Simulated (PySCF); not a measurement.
**AlC⁺ (triplet) at other levels of theory**

What do other methods print for AlC⁺ (triplet)?

Computed with PySCF 2.14.0. Level: method and basis as typed in the scripts.

7 further runs of the same task are left out: 7 that didn't finish.

## 1. The starting structure

AlC⁺ (triplet): 2 atoms, charge 1, spin multiplicity 3.

Bond lengths: Al1–C2 2.306 Å.

## 2. The run that the others are compared with

input.py reads:

```python
from pyscf import gto, scf
from pyscf.geomopt.geometric_solver import optimize

mol = gto.M(
    atom='Al 0 0 0; C 0 0 2.306',
    basis='6-31+g*',
    charge=1,
    spin=2,
    symmetry=True,
    verbose=4,
)
mf = scf.ROHF(mol)
mf = mf.newton()
mf.kernel()
mol_eq = optimize(mf, maxsteps=30)
print('optimised geometry (angstrom)')
print(mol_eq.tostring('raw'))
print('orbital energies (hartree):', mf.mo_energy[..., max(0, mol.nelec[1]-3):mol.nelec[0]+3].round(4))
```

Command:

```
$ python input.py
```

Its log is not repeated here.

Base result: at the starting geometry E(SCF) = -279.318508 Eh, 4 macro-iterations, optimised bond 9.442 Å in 16 steps (a long, weak bond or none); the optimisation lowers the energy by 0.361 eV.

The triplet is typed in the script; nothing here shows that it is the ground state.

## 3. Stability test (UHF)

Variant 1 changes step after the SCF: optimize → stability; SCF type: ROHF → UHF; point-group symmetry: on → off.

input.py reads:

```python
from pyscf import gto, scf

mol = gto.M(
    atom='Al 0 0 0; C 0 0 2.306',
    basis='6-31+g*',
    charge=1,
    spin=2,
    verbose=4,
)
mf = scf.UHF(mol)
mf = mf.newton()
mf.kernel()
mf.stability(internal=True, external=True)
mf.dip_moment()
print('orbital energies (hartree):', [e[max(0, n-3):n+3].round(4) for e, n in zip(mf.mo_energy, mol.nelec)])
```

Command:

```
$ python input.py
```

Log:

```text
PySCF version 2.14.0

[INPUT] verbose = 4
[INPUT] num. atoms = 2
[INPUT] num. electrons = 18
[INPUT] charge = 1
[INPUT] spin (= nelec alpha-beta = 2S) = 2
[INPUT] symmetry False subgroup None
[INPUT] Mole.unit = angstrom
[INPUT] Symbol           X                Y                Z      unit          X                Y                Z       unit  Magmom
[INPUT]  1 Al     0.000000000000   0.000000000000   0.000000000000 AA    0.000000000000   0.000000000000   0.000000000000 Bohr   0.0
[INPUT]  2 C      0.000000000000   0.000000000000   2.306000000000 AA    0.000000000000   0.000000000000   4.357708443247 Bohr   0.0

nuclear repulsion = 17.899315894085
number of shells = 18
number of NR pGTOs = 86
number of NR cGTOs = 40
basis = 6-31+g*
ecp = {}

******** <class 'pyscf.soscf.newton_ah.SecondOrderUHF'> ********
method = SecondOrderUHF
initial guess = minao
damping factor = 0
level_shift factor = 0
DIIS = <class 'pyscf.scf.diis.CDIIS'>
diis_start_cycle = 1
diis_space = 8
diis_damp = 0
SCF conv_tol = 1e-09
SCF conv_tol_grad = None
SCF max_cycles = 50
direct_scf = True
direct_scf_tol = 1e-13
number electrons alpha = 10  beta = 8
******** <class 'pyscf.scf.uhf.UHF'> Newton solver flags ********
SCF tol = 1e-09
conv_tol_grad = None
max. SCF cycles = 50
direct_scf = True
direct_scf_tol = 1e-13
max_cycle_inner = 12
max_stepsize = 0.05
ah_start_tol = 1e+09
ah_level_shift = 0
ah_conv_tol = 1e-12
ah_lindep = 1e-14
ah_start_cycle = 1
ah_max_cycle = 40
ah_grad_trust_region = 2.5
kf_interval = 4
kf_trust_region = 5
canonicalization = True
Set conv_tol_grad to 3.16228e-05

[... the frontier-level lines of each cycle are left out ...]

Initial guess E= -279.183162437713  |g|= 0.293935
macro= 0  E= -279.318569598082  delta_E= -0.135407  |g|= 0.111774  3 KF 19 JK
macro= 1  E= -279.329578627817  delta_E= -0.011009  |g|= 0.0197522  4 KF 23 JK
macro= 2  E= -279.332758164229  delta_E= -0.00317954  |g|= 0.0151646  2 KF 7 JK
macro= 3  E= -279.333199395206  delta_E= -0.000441231  |g|= 0.000180609  3 KF 11 JK
macro= 4  E= -279.333199401929  delta_E= -6.72304e-09  |g|= 3.12475e-05  1 KF 5 JK
macro= 5  E= -279.333199401929  delta_E= -5.68434e-14  |g|= 7.43467e-06  1 KF 2 JK
Canonicalize SCF orbitals
macro X = 6  E=-279.333199401929  |g|= 7.43467e-06  total 15 KF 74 JK
converged SCF energy = -279.333199401929  <S^2> = 2.4150395  2S+1 = 3.2649897
uhf_internal: lowest eigs of H = [0.0322477  0.03226328 0.1402779 ]
<class 'pyscf.soscf.newton_ah.SecondOrderUHF'> wavefunction is stable in the internal stability analysis
uhf_real2complex: lowest eigs of H = [0.0320409  0.03204134 0.16510599]
<class 'pyscf.soscf.newton_ah.SecondOrderUHF'> wavefunction is stable in the real -> complex stability analysis
uhf_external: lowest eigs of H = [8.58772832e-06 1.83159091e-02 1.85633786e-02]
<class 'pyscf.soscf.newton_ah.SecondOrderUHF'> wavefunction is stable in the UHF/UKS -> GHF/GKS stability analysis

WARN: System has nonzero charge 1; the dipole moment is origin-dependent.
Location of origin: [0. 0. 0.]

Dipole moment(X, Y, Z, Debye):  0.00000, -0.00000,  0.56167
orbital energies (hartree): [array([-0.6516, -0.648 , -0.648 , -0.2537, -0.1768, -0.1768]), array([-3.5325, -0.8374, -0.6373, -0.203 , -0.203 , -0.1848])]
```

Run time: 1.5 s. Hardware: 1 thread, shared host.

Outcome: E(SCF) = -279.333199 Eh (-0.3998 eV from the base), 6 macro-iterations, ⟨S²⟩ = 2.415, internal stable; real -> complex stable; UHF/UKS -> GHF/GKS stable.

⟨S²⟩ = 2.42 against 2.00 for a pure state: the determinant is spin-contaminated. The bond length is a typed value, not an optimised one. The dipole of an ion depends on the origin.

## 4. MP2 (UHF)

Variant 2 changes step after the SCF: optimize → mp2; SCF type: ROHF → UHF.

input.py reads:

```python
from pyscf import gto, scf, mp

mol = gto.M(
    atom='Al 0 0 0; C 0 0 2.306',
    basis='6-31+g*',
    charge=1,
    spin=2,
    symmetry=True,
    verbose=4,
)
mf = scf.UHF(mol)
mf = mf.newton()
mf.kernel()
mp.MP2(mf).kernel()
mf.dip_moment()
print('orbital energies (hartree):', [e[max(0, n-3):n+3].round(4) for e, n in zip(mf.mo_energy, mol.nelec)])
```

Command:

```
$ python input.py
```

Log:

```text
[lines on the frontier levels of each cycle are left out]
[... 7 set-up lines left out, the same as in an earlier log ...]
[INPUT] symmetry True subgroup None
[... 6 set-up lines left out, the same as in an earlier log ...]
point group symmetry = Coov
symmetry origin: [0.         0.         1.37611846]
symmetry axis x: [1. 0. 0.]
symmetry axis y: [0. 1. 0.]
symmetry axis z: [0. 0. 1.]
num. orbitals of irrep A1 = 18
num. orbitals of irrep E1x = 9
num. orbitals of irrep E1y = 9
num. orbitals of irrep E2x = 2
num. orbitals of irrep E2y = 2
[... 5 set-up lines left out, the same as in an earlier log ...]
Freeze 0 electrons in irreps []
    18 free electrons in irreps A1 E1x E1y E2x E2y
[... 1 set-up line left out, the same as in an earlier log ...]
******** <class 'pyscf.soscf.newton_ah.SecondOrderSymAdaptedUHF'> ********
method = SecondOrderSymAdaptedUHF
[... 13 set-up lines left out, the same as in an earlier log ...]
******** <class 'pyscf.scf.uhf_symm.SymAdaptedUHF'> Newton solver flags ********
[... 18 set-up lines left out, the same as in an earlier log ...]
[... 1 set-up line left out, the same as in an earlier log ...]
[... 1 set-up line left out, the same as in an earlier log ...]
[... 1 set-up line left out, the same as in an earlier log ...]
[... 1 set-up line left out, the same as in an earlier log ...]
[... 1 set-up line left out, the same as in an earlier log ...]
[... 1 set-up line left out, the same as in an earlier log ...]
[... 1 set-up line left out, the same as in an earlier log ...]
[... 2 set-up lines left out, the same as in an earlier log ...]
macro= 0  E= -279.318456359938  delta_E= -0.135294  |g|= 0.112149  3 KF 19 JK
macro= 1  E= -279.329568810586  delta_E= -0.0111125  |g|= 0.0198304  4 KF 23 JK
macro= 2  E= -279.33276057428  delta_E= -0.00319176  |g|= 0.0151962  2 KF 7 JK
macro= 3  E= -279.333199395439  delta_E= -0.000438821  |g|= 0.000179977  3 KF 11 JK
macro= 4  E= -279.33319940193  delta_E= -6.49123e-09  |g|= 3.08688e-05  1 KF 5 JK
macro= 5  E= -279.333199401931  delta_E= -4.54747e-13  |g|= 7.36784e-06  1 KF 2 JK
Canonicalize SCF orbitals
macro X = 6  E=-279.333199401931  |g|= 7.36784e-06  total 15 KF 74 JK
converged SCF energy = -279.333199401931  <S^2> = 2.4150395  2S+1 = 3.2649897

******** <class 'pyscf.mp.ump2.UMP2'> ********
nocc = (np.int64(10), np.int64(8)), nmo = (40, 40)
E(UMP2) = -279.420083327977  E_corr = -0.0868839260464511
E(SCS-UMP2) = -279.419807093382  E_corr = -0.086607691451426
E_corr(same-spin) = -0.0203688690049791
E_corr(oppo-spin) = -0.066515057041472

WARN: System has nonzero charge 1; the dipole moment is origin-dependent.
Location of origin: [0. 0. 0.]

Dipole moment(X, Y, Z, Debye):  0.00000,  0.00000,  0.56167
orbital energies (hartree): [array([-0.6516, -0.648 , -0.648 , -0.2537, -0.1768, -0.1768]), array([-3.5325, -0.8374, -0.6373, -0.203 , -0.203 , -0.1848])]
```

Run time: 1.2 s. Hardware: 1 thread, shared host.

This run: E(SCF) = -279.333199 Eh (-0.3998 eV from the base), 6 macro-iterations, E(MP2) − E(SCF) = -0.08688 Eh, ⟨S²⟩ = 2.415.

⟨S²⟩ = 2.42 against 2.00 for a pure state: the determinant is spin-contaminated. The bond length is a typed value, not an optimised one. The dipole of an ion depends on the origin.

## 5. B3lyp5 (ROKS)

Variant 3 changes functional: none (Hartree–Fock) → b3lyp5; SCF type: ROHF → ROKS; step after the SCF: optimize → analyze.

input.py reads:

```python
from pyscf import gto, dft

mol = gto.M(
    atom='Al 0 0 0; C 0 0 2.306',
    basis='6-31+g*',
    charge=1,
    spin=2,
    symmetry=True,
    verbose=4,
)
mf = dft.ROKS(mol, xc='b3lyp5')
mf = mf.newton()
mf.kernel()
mf.analyze()
print('orbital energies (hartree):', mf.mo_energy[..., max(0, mol.nelec[1]-3):mol.nelec[0]+3].round(4))
```

Command:

```
$ python input.py
```

Log:

```text
[... 32 set-up lines left out, the same as in an earlier log ...]
******** <class 'pyscf.soscf.newton_ah.SecondOrderSymAdaptedROKS'> ********
method = SecondOrderSymAdaptedROKS
[... 12 set-up lines left out, the same as in an earlier log ...]
num. doubly occ = 8  num. singly occ = 2
XC library pyscf.dft.libxc version 7.0.0
    S. Lehtola, C. Steigemann, M. J.T. Oliveira, and M. A.L. Marques.,  SoftwareX 7, 1–5 (2018)
XC functionals = b3lyp5
    P. A. M. Dirac.,  Math. Proc. Cambridge Philos. Soc. 26, 376 (1930)
    F. Bloch.,  Z. Phys. 57, 545 (1929)
    A. D. Becke.,  Phys. Rev. A 38, 3098 (1988)
    C. Lee, W. Yang, and R. G. Parr.,  Phys. Rev. B 37, 785 (1988)
    B. Miehlich, A. Savin, H. Stoll, and H. Preuss.,  Chem. Phys. Lett. 157, 200 (1989)
    S. H. Vosko, L. Wilk, and M. Nusair.,  Can. J. Phys. 58, 1200 (1980)
radial grids:
    Treutler-Ahlrichs [JCP 102, 346 (1995); DOI:10.1063/1.469408] (M4) radial grids
[... 1 set-up line left out, the same as in an earlier log ...]
becke partition: Becke, JCP 88, 2547 (1988); DOI:10.1063/1.454033
pruning grids: <function nwchem_prune>
grids dens level: 3
symmetrized grids: True
atomic radii adjust function: <function treutler_atomic_radii_adjust>
small_rho_cutoff = 0
******** <class 'pyscf.dft.rks_symm.SymAdaptedROKS'> Newton solver flags ********
[... 18 set-up lines left out, the same as in an earlier log ...]
tot grids = 33304
HOMO (E1y) = -0.158943875253758  LUMO (A1) = -0.158909792765009
Initial guess E= -279.894670532801  |g|= 0.219894
macro= 0  E= -279.93852989707  delta_E= -0.0438594  |g|= 0.0232519  3 KF 9 JK
macro= 1  E= -279.938575337273  delta_E= -4.54402e-05  |g|= 1.48291e-05  3 KF 10 JK
macro= 2  E= -279.938575337273  delta_E= 2.84217e-13  |g|= 5.07326e-06  1 KF 2 JK
Canonicalize SCF orbitals
macro X = 3  E=-279.938575337273  |g|= 5.07326e-06  total 8 KF 25 JK
converged SCF energy = -279.938575337273
**** SCF Summaries ****
Total Energy =                        -279.938575337272880
Nuclear Repulsion Energy =              17.899315894084999
One-electron Energy =                 -417.601492301380063
Two-electron Energy =                  119.763601070022148
Two-electron Coulomb Energy =          143.291327770070922
DFT Exchange-Correlation Energy =      -23.527726700048770
Wave-function symmetry = Coov
occupancy for each irrep:     A1  E1x  E1y  E2x  E2y
double occ                     6    1    1    0    0
single occ                     0    1    1    0    0
**** MO energy ****
                          Roothaan           | alpha              | beta
MO #1   (A1  #1 ) energy= -56.3926722025953  | -56.3928331181749  | -56.3925112870158  occ= 2
MO #2   (A1  #2 ) energy= -10.51930782429    | -10.5317680082319  | -10.506847640348   occ= 2
MO #3   (A1  #3 ) energy= -4.47046634689716  | -4.47066718269837  | -4.47026551109597  occ= 2
MO #4   (E1x #1 ) energy= -3.02268942581693  | -3.02306226573843  | -3.02231658589544  occ= 2
MO #5   (E1y #1 ) energy= -3.02268942581693  | -3.02306226573843  | -3.02231658589544  occ= 2
MO #6   (A1  #4 ) energy= -3.0222532995297   | -3.02235581731641  | -3.02215078174299  occ= 2
MO #7   (A1  #5 ) energy= -0.776643952730922 | -0.822178801029875 | -0.73110910443197  occ= 2
MO #8   (A1  #6 ) energy= -0.562233940664372 | -0.57121196840811  | -0.553255912920633 occ= 2
MO #9   (E1x #2 ) energy= -0.38995245424315  | -0.479326105723627 | -0.300578802762673 occ= 1
MO #10  (E1y #2 ) energy= -0.38995245424315  | -0.479326105723628 | -0.300578802762673 occ= 1
MO #11  (A1  #7 ) energy= -0.389520201737937 | -0.401124222623511 | -0.377916180852363 occ= 0
MO #12  (E1x #3 ) energy= -0.289077798080513 | -0.297036020700273 | -0.281119575460754 occ= 0
MO #13  (E1y #3 ) energy= -0.289077798080513 | -0.297036020700273 | -0.281119575460754 occ= 0
MO #14  (A1  #8 ) energy= -0.199252251816239 | -0.205633450895433 | -0.192871052737045 occ= 0
MO #15  (A1  #9 ) energy= -0.127376086699311 | -0.127913209757958 | -0.126838963640662 occ= 0
MO #16  (E1x #4 ) energy= -0.08216101636267  | -0.0827038562613283 | -0.0816181764640112 occ= 0
MO #17  (E1y #4 ) energy= -0.0821610163626705 | -0.0827038562613279 | -0.0816181764640121 occ= 0
MO #18  (A1  #10) energy= -0.071882861714855 | -0.074057404563688 | -0.069708318866021 occ= 0
MO #19  (A1  #11) energy= -0.0499078275932081 | -0.0512655186634776 | -0.0485501365229367 occ= 0
MO #20  (E1x #5 ) energy= -0.0418649975528316 | -0.0478498486697507 | -0.0358801464359113 occ= 0
MO #21  (E1y #5 ) energy= -0.0418649975528334 | -0.0478498486697523 | -0.0358801464359122 occ= 0
MO #22  (A1  #12) energy= 0.00493566494992304 | 0.00175072272336353 | 0.00812060717650649 occ= 0
MO #23  (A1  #13) energy= 0.0982082824187048 | 0.0979950939778154 | 0.0984214708595592 occ= 0
MO #24  (A1  #14) energy= 0.108976134512331  | 0.106258588004615  | 0.111693681020035  occ= 0
MO #25  (E1x #6 ) energy= 0.1113109484279    | 0.110643719432748  | 0.11197817742305   occ= 0
MO #26  (E1y #6 ) energy= 0.111310948427905  | 0.110643719432755  | 0.111978177423056  occ= 0
MO #27  (E2x #1 ) energy= 0.194319017017245  | 0.191380573727503  | 0.197257460306987  occ= 0
MO #28  (E2y #1 ) energy= 0.194319225478083  | 0.191380832761592  | 0.197257618194574  occ= 0
MO #29  (E1x #7 ) energy= 0.200186038679993  | 0.19512687515314   | 0.205245202206848  occ= 0
MO #30  (E1y #7 ) energy= 0.200186038679993  | 0.195126875153141  | 0.205245202206848  occ= 0
MO #31  (A1  #15) energy= 0.339184961252069  | 0.334249467111898  | 0.344120455392236  occ= 0
MO #32  (E1x #8 ) energy= 0.506434528153335  | 0.47663274902953   | 0.53623630727714   occ= 0
MO #33  (E1y #8 ) energy= 0.506434528153341  | 0.476632749029537  | 0.536236307277148  occ= 0
MO #34  (A1  #16) energy= 0.518394243152426  | 0.508689325332298  | 0.528099160972561  occ= 0
MO #35  (A1  #17) energy= 0.834539102274067  | 0.813518684069465  | 0.855559520478678  occ= 0
MO #36  (E2x #2 ) energy= 1.47484838891736   | 1.41135634604843   | 1.53834043178628   occ= 0
MO #37  (E2y #2 ) energy= 1.47484911949686   | 1.41135819096004   | 1.53834004803367   occ= 0
MO #38  (E1x #9 ) energy= 1.4774455709741    | 1.439249828514     | 1.51564131343421   occ= 0
MO #39  (E1y #9 ) energy= 1.4774455709741    | 1.439249828514     | 1.51564131343421   occ= 0
MO #40  (A1  #18) energy= 1.64617944674773   | 1.62052704017146   | 1.67183185332399   occ= 0
 ** Mulliken pop on meta-lowdin orthogonal AOs  **
 ** Mulliken pop  **
pop of  0 Al 1s           1.99999
pop of  0 Al 2s           1.99970
pop of  0 Al 3s           1.71981
pop of  0 Al 4s           0.01103
pop of  0 Al 5s           0.00107
pop of  0 Al 2px          1.99988
pop of  0 Al 2py          1.99988
pop of  0 Al 2pz          1.99986
pop of  0 Al 3px          0.07933
pop of  0 Al 3py          0.07933
pop of  0 Al 3pz          0.18302
pop of  0 Al 4px          0.00055
pop of  0 Al 4py          0.00055
pop of  0 Al 4pz          0.00190
pop of  0 Al 5px          0.00077
pop of  0 Al 5py          0.00077
pop of  0 Al 5pz          0.00042
pop of  0 Al 3dxy         0.00000
pop of  0 Al 3dyz         0.00235
pop of  0 Al 3dz^2        0.00240
pop of  0 Al 3dxz         0.00235
pop of  0 Al 3dx2-y2      0.00000
pop of  1 C 1s            1.99992
pop of  1 C 2s            1.81267
pop of  1 C 3s            0.00274
pop of  1 C 4s            0.00086
pop of  1 C 2px           0.91629
pop of  1 C 2py           0.91629
pop of  1 C 2pz           0.26297
pop of  1 C 3px           0.00066
pop of  1 C 3py           0.00066
pop of  1 C 3pz           0.00032
pop of  1 C 4px           0.00000
pop of  1 C 4py           0.00000
pop of  1 C 4pz           0.00064
pop of  1 C 3dxy          0.00000
pop of  1 C 3dyz          0.00018
pop of  1 C 3dz^2         0.00067
pop of  1 C 3dxz          0.00018
pop of  1 C 3dx2-y2       0.00000
 ** Mulliken atomic charges  **
charge of    0Al =      0.91504
charge of    1C =      0.08496

WARN: System has nonzero charge 1; the dipole moment is origin-dependent.
Location of origin: [0. 0. 0.]

Dipole moment(X, Y, Z, Debye):  0.00000,  0.00000,  0.38427
orbital energies (hartree): [-3.0223 -0.7766 -0.5622 -0.39   -0.39   -0.3895 -0.2891 -0.2891]
```

Wall time 3.4 s (1 thread, shared host).

Result: E(SCF) = -279.938575 Eh, 3 macro-iterations.

The bond length is a typed value, not an optimised one. The dipole of an ion depends on the origin.

## 6. Side by side

```
                 run  E(SCF) (hartree)  from base (eV)   cycles  gap, α spin (eV)              after the SCF
                base       -279.318508               0  4 macro               n/a    bond 9.442 Å, -0.361 eV
stability test (UHF)       -279.333199         -0.3998  6 macro             10.73                     stable
           MP2 (UHF)       -279.333199         -0.3998  6 macro             10.73  MP2 correlation -2.364 eV
       b3lyp5 (ROKS)       -279.938575  not comparable  3 macro               n/a                        n/a
```

SCF columns refer to the geometry typed in the script.

Wall time on 1 thread, shared host, start-up included: base 7.9 s; stability test (UHF) 1.5 s; MP2 (UHF) 1.2 s; b3lyp5 (ROKS) 3.4 s.

In words: Total energies of different functionals can't be compared with each other; differences within one functional can.
